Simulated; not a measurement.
**Cd: computed property card**

Cd:
```xyz
2
Lattice="2.9735 0.0000 0.0000 -1.4868 2.5752 0.0000 0.0000 0.0000 5.7222" Properties=species:S:1:pos:R:3 pbc="T T T"
Cd     0.0000     1.7168     4.2917
Cd     1.4868     0.8584     1.4306
```

Space group P6_3/mmc (No. 194), hcp (Mg type); conventional cell a = b = 2.9735 Å, c = 5.7222 Å, α = β = 90.00°, γ = 120.00°.

Method: r²SCAN in a plane-wave PAW code. Structure relaxed to zero pressure with the same functional. Other levels are named where they apply.

### Cell and energy

```yaml
volume_per_atom: 21.91 Å³
density: 8.52 g/cm³
```

### Electronic structure

```yaml
electronic_character: metallic (no gap)
Density of states at the Fermi level: 0.21 states/eV per atom (mean over ±0.08 eV)
Gap with spin–orbit coupling: none (metallic)
```

### Mechanics

```yaml
Elastic constants (relaxed ions, GPa): C11 = 121, C12 = 43.8, C13 = 34.7, C33 = 44.3, C44 = 17.1
mechanical_stability: stable (all eigenvalues of C positive)
hill_bulk_and_shear_moduli: 49.8 and 23.5 GPa
Young's modulus: 60.8 GPa
Poisson's ratio: 0.30
debye_temperature_from_the_elastic_constants: 197 K
```

### Phonons

```yaml
highest_zone_centre_frequency: 88 cm^-1
zone_centre_stability: no imaginary mode at Γ
```

Measured values beside these (the calculation is for a static lattice, so differences also hold thermal and zero-point effects unless the basis says static lattice):

| quantity | measured | r²SCAN | basis and source |
|---|---|---|---|
| V (Å³/atom) | 21.01 | 21.91 | static lattice; 0 K; as given in K. Lejaeghere, V. Van Speybroeck, G. Van Oost et al., Critical reviews in solid state and materials sciences (2013), arXiv:1204.2733 |
| C11 (GPa) | 114 | 121 | temperature not stated; as given in Daniel N. Blaschke, Materials (2019), arXiv:1902.02451 |
| C12 (GPa) | 39.5 | 43.8 | temperature not stated; as given in Daniel N. Blaschke, Materials (2019), arXiv:1902.02451 |
| C13 (GPa) | 39.9 | 34.7 | temperature not stated; as given in Daniel N. Blaschke, Materials (2019), arXiv:1902.02451 |
| C33 (GPa) | 50.9 | 44.3 | temperature not stated; as given in Daniel N. Blaschke, Materials (2019), arXiv:1902.02451 |
| C44 (GPa) | 19.9 | 17.1 | temperature not stated; as given in Daniel N. Blaschke, Materials (2019), arXiv:1902.02451 |

The r²SCAN relaxation kept the symmetry of its start. As this level gives no gap, shear constants depend on the k-mesh and smearing (Fermi–Dirac, 0.1 eV here). As this level gives no gap, phonon frequencies hold no LO–TO term and depend on the k-mesh and smearing (Fermi–Dirac, 0.1 eV here). Axis ratios of metals converge slowly with the k-mesh, so a and c are less sure than the volume. Spin–orbit coupling is left out wherever it is not named.

Potentials: the later of the program's two PAW sets.
